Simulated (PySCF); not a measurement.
# CH₃N (triplet): electronic structure in real space

Aim: take CH₃N (triplet) and analyse its density (charges, bond critical points, surface potential), measure its response to a uniform field and see where an electron leaves and enters.

Computed with PySCF 2.14.0. Level: levels as typed in each script, gas phase, geometry from GFN2-xTB.

## 1. The system as given

SMILES `[N]C`, 5 atoms, charge 0, spin multiplicity 3.

Bond lengths: N1–C2 1.350 Å, C2–H3 1.105 Å, C2–H4 1.105 Å, C2–H5 1.105 Å. Angles: N1–C2–H3 111.3°, N1–C2–H4 111.3°, N1–C2–H5 111.3°, H3–C2–H4 107.5°, H3–C2–H5 107.5°, H4–C2–H5 107.5°.

Geometry (Å):

| atom | x (Å) | y (Å) | z (Å) |
| --- | --- | --- | --- |
| N1 | 0.8345 | 0.0000 | 0.0000 |
| C2 | -0.5150 | 0.0000 | 0.0000 |
| H3 | -0.9172 | 0.3781 | 0.9572 |
| H4 | -0.9171 | 0.6399 | -0.8061 |
| H5 | -0.9171 | -1.0181 | -0.1511 |

## 2. Density, bond paths and surface potential (PBE0/cc-pvtz)

The input, input.py:

```python
import numpy as np
from pyscf import gto, scf, dft
from pyscf.scf import atom_ks, atom_hf
from scipy.linalg import block_diag

def solve(mol, dm0=None, hcore=None):
    mf = (dft.UKS if mol.spin else dft.RKS)(mol, xc='pbe0')
    mf.grids.level = 3
    mf = mf.density_fit(auxbasis='def2-universal-jkfit')
    mf.conv_tol, mf.max_cycle = 1e-8, 80
    if hcore is not None:
        mf.get_hcore = lambda *args: hcore
    mf.kernel(dm0)
    if not mf.converged:
        mf = mf.newton().run(mf.mo_coeff, mf.mo_occ, max_cycle=30)
    assert mf.converged, 'SCF not converged'
    return mf

mol = gto.M(atom='''
N      0.83451     0.00000     0.00000
C     -0.51503     0.00002     0.00000
H     -0.91718     0.37810     0.95718
H     -0.91713     0.63985    -0.80609
H     -0.91707    -1.01807    -0.15114
''', basis='cc-pvtz', charge=0, spin=2, verbose=4)
mf = solve(mol)
mf.analyze()
# spherically averaged free atoms, for the promolecule
atm = atom_ks.get_atm_nrks(mol, xc='pbe0')
pro = block_diag(*[(atm[a[0]][2] * atm[a[0]][3]) @ atm[a[0]][2].T for a in mol._atom])
np.savez('result.npz', e=mf.e_tot, c=mf.mo_coeff, occ=mf.mo_occ, eps=mf.mo_energy, pro=pro, dip=mf.dip_moment(verbose=0), s2=mf.spin_square()[0])
```

Run with:

```console
OMP_NUM_THREADS=1 python input.py
```

Output:

```text
[ENV] PYSCF_TMPDIR <dir>
[ENV] PYSCF_MAX_MEMORY 1375
[INPUT] verbose = 4
[INPUT] num. atoms = 5
[INPUT] num. electrons = 16
[INPUT] charge = 0
[INPUT] spin (= nelec alpha-beta = 2S) = 2
[INPUT] symmetry False subgroup None
[INPUT] Mole.unit = angstrom
[INPUT] Symbol           X                Y                Z      unit          X                Y                Z       unit  Magmom
[INPUT]  1 N      0.834510000000   0.000000000000   0.000000000000 AA    1.576995348211   0.000000000000   0.000000000000 Bohr   0.0
[INPUT]  2 C     -0.515030000000   0.000020000000   0.000000000000 AA   -0.973265645935   0.000037794522   0.000000000000 Bohr   0.0
[INPUT]  3 H     -0.917180000000   0.378100000000   0.957180000000 AA   -1.733219006929   0.714505447698   1.808808051911 Bohr   0.0
[INPUT]  4 H     -0.917130000000   0.639850000000  -0.806090000000 AA   -1.733124520622   1.209141260803  -1.523289331751 Bohr   0.0
[INPUT]  5 H     -0.917070000000  -1.018070000000  -0.151140000000 AA   -1.733011137055  -1.923873475636  -0.285613206467 Bohr   0.0

nuclear repulsion = 31.449903431828
number of shells = 36
number of NR pGTOs = 132
number of NR cGTOs = 102
basis = cc-pvtz
ecp = {}

******** <class 'pyscf.df.df_jk.DFUKS'> ********
method = DFUKS
initial guess = minao
damping factor = 0
level_shift factor = 0
DIIS = <class 'pyscf.scf.diis.CDIIS'>
diis_start_cycle = 1
diis_space = 8
diis_damp = 0
SCF conv_tol = 1e-08
SCF conv_tol_grad = None
SCF max_cycles = 80
direct_scf = False
number electrons alpha = 9  beta = 7
XC library pyscf.dft.libxc version 7.0.0
    S. Lehtola, C. Steigemann, M. J.T. Oliveira, and M. A.L. Marques.,  SoftwareX 7, 1–5 (2018)
XC functionals = pbe0
    C. Adamo and V. Barone.,  J. Chem. Phys. 110, 6158 (1999)
    M. Ernzerhof and G. E. Scuseria.,  J. Chem. Phys. 110, 5029 (1999)
radial grids:
    Treutler-Ahlrichs [JCP 102, 346 (1995); DOI:10.1063/1.469408] (M4) radial grids

becke partition: Becke, JCP 88, 2547 (1988); DOI:10.1063/1.454033
pruning grids: <function nwchem_prune at 0x7def7bf89f80>
grids dens level: 3
symmetrized grids: False
atomic radii adjust function: <function treutler_atomic_radii_adjust at 0x7def7bf8a480>
small_rho_cutoff = 0
Set gradient conv threshold to 0.0001
tot grids = 57448
******** <class 'pyscf.df.df.DF'> ********
auxbasis = def2-universal-jkfit
init E= -94.4302789173565
[... the frontier-level lines of each cycle are left out ...]


cycle= 1 E= -94.4475589964496  delta_E= -0.0173  |g|= 0.148  |ddm|= 1.05
cycle= 2 E= -94.4630321707646  delta_E= -0.0155  |g|= 0.0834  |ddm|= 0.158
cycle= 3 E= -94.4664602973035  delta_E= -0.00343  |g|= 0.0349  |ddm|= 0.0912
cycle= 4 E= -94.4671748337318  delta_E= -0.000715  |g|= 0.00641  |ddm|= 0.0253
cycle= 5 E= -94.467207292349  delta_E= -3.25e-05  |g|= 0.00206  |ddm|= 0.00949
cycle= 6 E= -94.4672089315752  delta_E= -1.64e-06  |g|= 0.0011  |ddm|= 0.00162
cycle= 7 E= -94.4672095424545  delta_E= -6.11e-07  |g|= 9.63e-05  |ddm|= 0.000721
cycle= 8 E= -94.4672095525562  delta_E= -1.01e-08  |g|= 2.05e-05  |ddm|= 0.000136
cycle= 9 E= -94.4672095531246  delta_E= -5.68e-10  |g|= 5.1e-06  |ddm|= 3.64e-05
Extra cycle  E= -94.4672095531562  delta_E= -3.16e-11  |g|= 2.37e-06  |ddm|= 6.95e-06
converged SCF energy = -94.4672095531562  <S^2> = 2.0090438  2S+1 = 3.0060232
**** SCF Summaries ****
Total Energy =                         -94.467209553156195
Nuclear Repulsion Energy =              31.449903431828023
One-electron Energy =                 -189.080638512528509
Two-electron Energy =                   63.163525527544294
Two-electron Coulomb Energy =           76.448919898903668
DFT Exchange-Correlation Energy =      -13.285394371359370
**** MO energy ****
                             alpha | beta                alpha | beta
MO #1   energy= -14.4233351098674  | -14.3840165653442  occ= 1 | 1
MO #2   energy= -10.2539539025486  | -10.2561552250358  occ= 1 | 1
MO #3   energy= -0.934300889772411 | -0.865239819543417 occ= 1 | 1
MO #4   energy= -0.654722321752015 | -0.603591160551337 occ= 1 | 1
MO #5   energy= -0.484359137387714 | -0.449596469762278 occ= 1 | 1
MO #6   energy= -0.484348619534405 | -0.449582109653344 occ= 1 | 1
MO #7   energy= -0.392256496337836 | -0.348208622885263 occ= 1 | 1
MO #8   energy= -0.285587941457913 | -0.0591061668671427 occ= 1 | 0
MO #9   energy= -0.285581008432123 | -0.0591029798373906 occ= 1 | 0
MO #10  energy= 0.0498577988361451 | 0.0564251060050296 occ= 0 | 0
MO #11  energy= 0.111811790004915  | 0.122160138491404  occ= 0 | 0
MO #12  energy= 0.11181944081881   | 0.122166293017     occ= 0 | 0
MO #13  energy= 0.14060352840162   | 0.154283859140028  occ= 0 | 0
MO #14  energy= 0.262378107637911  | 0.274243110279646  occ= 0 | 0
MO #15  energy= 0.26239564825358   | 0.274264017800865  occ= 0 | 0
MO #16  energy= 0.410981618020967  | 0.426850501206122  occ= 0 | 0
MO #17  energy= 0.420650838965645  | 0.441456913205644  occ= 0 | 0
MO #18  energy= 0.429301449697013  | 0.441472316221979  occ= 0 | 0
MO #19  energy= 0.429315335815466  | 0.443788787953813  occ= 0 | 0
MO #20  energy= 0.473463268599399  | 0.486782590564781  occ= 0 | 0
MO #21  energy= 0.481457967830806  | 0.543489658805895  occ= 0 | 0
MO #22  energy= 0.481460949454316  | 0.543494780292662  occ= 0 | 0
MO #23  energy= 0.570263734761665  | 0.587110869571232  occ= 0 | 0
MO #24  energy= 0.614341610682018  | 0.635908669466117  occ= 0 | 0
MO #25  energy= 0.614352160042997  | 0.635916477844993  occ= 0 | 0
MO #26  energy= 0.857994938150407  | 0.869029127378258  occ= 0 | 0
MO #27  energy= 0.872069418867102  | 0.915448785420058  occ= 0 | 0
MO #28  energy= 0.872085684210066  | 0.915464332336892  occ= 0 | 0
MO #29  energy= 0.902702232778964  | 0.933521243783622  occ= 0 | 0
MO #30  energy= 0.991389237127511  | 1.00458286291823   occ= 0 | 0
MO #31  energy= 0.991408610229971  | 1.00460707213304   occ= 0 | 0
MO #32  energy= 1.09382632287143   | 1.11143069078899   occ= 0 | 0
MO #33  energy= 1.14956324179656   | 1.20259963101028   occ= 0 | 0
MO #34  energy= 1.14959722217474   | 1.2026362566882    occ= 0 | 0
MO #35  energy= 1.18898453500239   | 1.20936495489132   occ= 0 | 0
MO #36  energy= 1.28488269487038   | 1.29707463539393   occ= 0 | 0
MO #37  energy= 1.28490121404501   | 1.29708865303637   occ= 0 | 0
MO #38  energy= 1.36919340659276   | 1.40689071905103   occ= 0 | 0
MO #39  energy= 1.36921039492141   | 1.40690857231411   occ= 0 | 0
MO #40  energy= 1.44288902088888   | 1.45495988314026   occ= 0 | 0
MO #41  energy= 1.587484089527     | 1.62199476823045   occ= 0 | 0
...
pop of  2 H 3py       0.00006 | 0.00005
pop of  2 H 3pz       0.00014 | 0.00006
pop of  2 H 3dxy      0.00003 | 0.00001
pop of  2 H 3dyz      0.00003 | 0.00001
pop of  2 H 3dz^2     0.00006 | 0.00001
pop of  2 H 3dxz      0.00002 | 0.00002
pop of  2 H 3dx2-y2    0.00003 | 0.00000
pop of  3 H 1s        0.47144 | 0.38226
pop of  3 H 2s        0.00297 | 0.00283
pop of  3 H 3s        0.00125 | 0.00120
pop of  3 H 2px       0.00036 | 0.00023
pop of  3 H 2py       0.00021 | 0.00008
pop of  3 H 2pz       0.00026 | 0.00013
pop of  3 H 3px       0.00014 | 0.00008
pop of  3 H 3py       0.00009 | 0.00005
pop of  3 H 3pz       0.00011 | 0.00006
pop of  3 H 3dxy      0.00003 | 0.00001
pop of  3 H 3dyz      0.00004 | 0.00002
pop of  3 H 3dz^2     0.00004 | 0.00001
pop of  3 H 3dxz      0.00003 | 0.00001
pop of  3 H 3dx2-y2    0.00004 | 0.00000
pop of  4 H 1s        0.47146 | 0.38226
pop of  4 H 2s        0.00297 | 0.00283
pop of  4 H 3s        0.00125 | 0.00120
pop of  4 H 2px       0.00036 | 0.00023
pop of  4 H 2py       0.00036 | 0.00020
pop of  4 H 2pz       0.00011 | 0.00001
pop of  4 H 3px       0.00014 | 0.00008
pop of  4 H 3py       0.00015 | 0.00007
pop of  4 H 3pz       0.00005 | 0.00004
pop of  4 H 3dxy      0.00002 | 0.00002
pop of  4 H 3dyz      0.00003 | 0.00001
pop of  4 H 3dz^2     0.00002 | 0.00001
pop of  4 H 3dxz      0.00003 | 0.00000
pop of  4 H 3dx2-y2    0.00007 | 0.00000
In total             9.00000 | 7.00000
 ** Mulliken atomic charges   ( Nelec_alpha | Nelec_beta ) **
charge of  0N =     -0.15604  (     4.50022      2.65582 )
charge of  1C =     -0.25206  (     3.06879      3.18328 )
charge of  2H =      0.13604  (     0.47699      0.38697 )
charge of  3H =      0.13604  (     0.47699      0.38697 )
charge of  4H =      0.13603  (     0.47701      0.38696 )
Dipole moment(X, Y, Z, Debye): -2.19456,  0.00002, -0.00000
Spherically averaged atomic KS for {'H', 'N', 'C'}

******** <class 'pyscf.scf.atom_ks.AtomSphAverageRKS'> ********
method = AtomSphAverageRKS
initial guess = vsap
damping factor = 0
level_shift factor = 0
diis_start_cycle = 1
diis_space = 12
SCF conv_tol = 1e-09
SCF conv_tol_grad = None
SCF max_cycles = 50
direct_scf = True
direct_scf_tol = 1e-13
XC library pyscf.dft.libxc version 7.0.0
    S. Lehtola, C. Steigemann, M. J.T. Oliveira, and M. A.L. Marques.,  SoftwareX 7, 1–5 (2018)
XC functionals = pbe0
    C. Adamo and V. Barone.,  J. Chem. Phys. 110, 6158 (1999)
    M. Ernzerhof and G. E. Scuseria.,  J. Chem. Phys. 110, 5029 (1999)
radial grids:
    Treutler-Ahlrichs [JCP 102, 346 (1995); DOI:10.1063/1.469408] (M4) radial grids

becke partition: Becke, JCP 88, 2547 (1988); DOI:10.1063/1.454033
pruning grids: <function nwchem_prune at 0x7def7bf89f80>
grids dens level: 3
symmetrized grids: False
atomic radii adjust function: <function treutler_atomic_radii_adjust at 0x7def7bf8a480>
User specified grid scheme (100, 434)
small_rho_cutoff = 0
Set gradient conv threshold to 3.16228e-05
tot grids = 24536
init E= -22.8558707859235
cycle= 1 E= -22.8635491351117  delta_E= -0.00768  |g|=    0  |ddm|= 0.272
cycle= 2 E= -22.865642767575  delta_E= -0.00209  |g|=    0  |ddm|= 0.144
cycle= 3 E= -22.8683594153273  delta_E= -0.00272  |g|=    0  |ddm|= 0.0742
cycle= 4 E= -22.8683924988957  delta_E= -3.31e-05  |g|=    0  |ddm|= 0.0182
cycle= 5 E= -22.8684339953896  delta_E= -4.15e-05  |g|=    0  |ddm|= 0.00913
cycle= 6 E= -22.8684345137247  delta_E= -5.18e-07  |g|=    0  |ddm|= 0.00228
cycle= 7 E= -22.868435160893  delta_E= -6.47e-07  |g|=    0  |ddm|= 0.00114
cycle= 8 E= -22.8684351690106  delta_E= -8.12e-09  |g|=    0  |ddm|= 0.000285
cycle= 9 E= -22.8684351791397  delta_E= -1.01e-08  |g|=    0  |ddm|= 0.000143
cycle= 10 E= -22.8684351792669  delta_E= -1.27e-10  |g|=    0  |ddm|= 3.57e-05
Extra cycle  E= -22.8684351793383  delta_E= -7.14e-11  |g|=    0  |ddm|= 2.67e-05
Atomic HF for atom  N  converged. SCF energy = -22.8684351793383

******** <class 'pyscf.scf.atom_ks.AtomSphAverageRKS'> ********
method = AtomSphAverageRKS
initial guess = vsap
damping factor = 0
level_shift factor = 0
diis_start_cycle = 1
diis_space = 12
SCF conv_tol = 1e-09
SCF conv_tol_grad = None
SCF max_cycles = 50
direct_scf = True
direct_scf_tol = 1e-13
XC library pyscf.dft.libxc version 7.0.0
    S. Lehtola, C. Steigemann, M. J.T. Oliveira, and M. A.L. Marques.,  SoftwareX 7, 1–5 (2018)
XC functionals = pbe0
    C. Adamo and V. Barone.,  J. Chem. Phys. 110, 6158 (1999)
    M. Ernzerhof and G. E. Scuseria.,  J. Chem. Phys. 110, 5029 (1999)
radial grids:
    Treutler-Ahlrichs [JCP 102, 346 (1995); DOI:10.1063/1.469408] (M4) radial grids

becke partition: Becke, JCP 88, 2547 (1988); DOI:10.1063/1.454033
pruning grids: <function nwchem_prune at 0x7def7bf89f80>
grids dens level: 3
symmetrized grids: False
atomic radii adjust function: <function treutler_atomic_radii_adjust at 0x7def7bf8a480>
User specified grid scheme (100, 434)
small_rho_cutoff = 0
Set gradient conv threshold to 3.16228e-05
tot grids = 24752
init E= -6.195308843785
cycle= 1 E= -6.21851301402161  delta_E= -0.0232  |g|=    0  |ddm|= 0.505
cycle= 2 E= -6.22421063837287  delta_E= -0.0057  |g|=    0  |ddm|= 0.209
cycle= 3 E= -6.22757412466408  delta_E= -0.00336  |g|=    0  |ddm|= 0.11
cycle= 4 E= -6.22778116701861  delta_E= -0.000207  |g|=    0  |ddm|= 0.0407
cycle= 5 E= -6.22789971754991  delta_E= -0.000119  |g|=    0  |ddm|= 0.0205
cycle= 6 E= -6.22790717266912  delta_E= -7.46e-06  |g|=    0  |ddm|= 0.00773
cycle= 7 E= -6.22791141186459  delta_E= -4.24e-06  |g|=    0  |ddm|= 0.00387
cycle= 8 E= -6.22791168022679  delta_E= -2.68e-07  |g|=    0  |ddm|= 0.00147
cycle= 9 E= -6.22791183262086  delta_E= -1.52e-07  |g|=    0  |ddm|= 0.000733
cycle= 10 E= -6.22791184228086  delta_E= -9.66e-09  |g|=    0  |ddm|= 0.000278
cycle= 11 E= -6.22791184776501  delta_E= -5.48e-09  |g|=    0  |ddm|= 0.000139
cycle= 12 E= -6.22791184825639  delta_E= -4.91e-10  |g|=    0  |ddm|= 2.08e-05
Extra cycle  E= -6.22791184830198  delta_E= -4.56e-11  |g|=    0  |ddm|= 1.91e-05
Atomic HF for atom  C  converged. SCF energy = -6.22791184830198

******** <class 'pyscf.scf.atom_ks.AtomSphAverageRKS'> ********
method = AtomSphAverageRKS
initial guess = vsap
damping factor = 0
level_shift factor = 0
diis_start_cycle = 1
diis_space = 12
SCF conv_tol = 1e-09
SCF conv_tol_grad = None
SCF max_cycles = 50
direct_scf = True
direct_scf_tol = 1e-13
XC library pyscf.dft.libxc version 7.0.0
    S. Lehtola, C. Steigemann, M. J.T. Oliveira, and M. A.L. Marques.,  SoftwareX 7, 1–5 (2018)
XC functionals = pbe0
    C. Adamo and V. Barone.,  J. Chem. Phys. 110, 6158 (1999)
    M. Ernzerhof and G. E. Scuseria.,  J. Chem. Phys. 110, 5029 (1999)
radial grids:
    Treutler-Ahlrichs [JCP 102, 346 (1995); DOI:10.1063/1.469408] (M4) radial grids

becke partition: Becke, JCP 88, 2547 (1988); DOI:10.1063/1.454033
pruning grids: <function nwchem_prune at 0x7def7bf89f80>
grids dens level: 3
symmetrized grids: False
atomic radii adjust function: <function treutler_atomic_radii_adjust at 0x7def7bf8a480>
User specified grid scheme (100, 434)
small_rho_cutoff = 0
Set gradient conv threshold to 3.16228e-05
tot grids = 26240
init E= 31.0252152808294
cycle= 1 E= 31.0144962280378  delta_E= -0.0107  |g|=    0  |ddm|= 0.281
cycle= 2 E= 31.0144374345287  delta_E= -5.88e-05  |g|=    0  |ddm|= 0.0158
cycle= 3 E= 31.0144369834427  delta_E= -4.51e-07  |g|=    0  |ddm|= 0.00176
cycle= 4 E= 31.0144369800775  delta_E= -3.37e-09  |g|=    0  |ddm|= 0.000126
cycle= 5 E= 31.0144369800574  delta_E= -2.01e-11  |g|=    0  |ddm|= 6.43e-06
Extra cycle  E= 31.0144369800521  delta_E= -5.24e-12  |g|=    0  |ddm|= 5.91e-06
Atomic HF for atom  H  converged. SCF energy = 31.0144369800521
```

Run time: 5.7 s. Hardware: 1 thread of AMD EPYC 9R14 (Zen 4), shared host; peak memory 0.35 GiB.

The free atoms at the end serve only for the promolecule density; their printed energies are not used.

## 3. What the saved matrices give

Deformation density: the molecule less spherical free atoms.

C2–H4, C2–H3 and C2–H5: +0.70 e/Å³ at the bond critical point (bond length 1.10 Å, Mayer order 0.9). N1–C2: +0.56 e/Å³ at the bond critical point (bond length 1.35 Å, Mayer order 1.2). In all, 1.1 electrons are displaced relative to the promolecule.

The highest Hirshfeld charge is on H3, H4 and H5 (+0.06 e), the lowest on N1 (−0.10 e).

Topology of the density (QTAIM).

5 nuclei, 4 bond, 0 ring and 0 cage critical points: 5 − 4 + 0 − 0 = 1, as the Poincaré–Hopf relation requires.

```json
{"bond": "N1–C2", "length (Å)": "1.350", "ρ (a.u.)": "0.344", "∇²ρ (a.u.)": "−1.05", "ε": "0.00", "H (a.u.)": "−0.497"}
{"bond": "C2–H4 (×3)", "length (Å)": "1.105", "ρ (a.u.)": "0.272", "∇²ρ (a.u.)": "−1.01", "ε": "0.01", "H (a.u.)": "−0.295"}
```

Shared-shell (covalent): ρ = 0.272, ∇²ρ = −1.01, H = −0.295 a.u.

On the 0.001 a.u. surface of the density.

The lowest local ionisation energy is 10.2 eV, 1.9 Å from N1, and at symmetry-equivalent points. Further minima include 11.6 eV, 1.4 Å from H5, and at symmetry-equivalent points. For comparison, the highest occupied orbital lies at −7.8 eV.

[end of part 1 of 3]
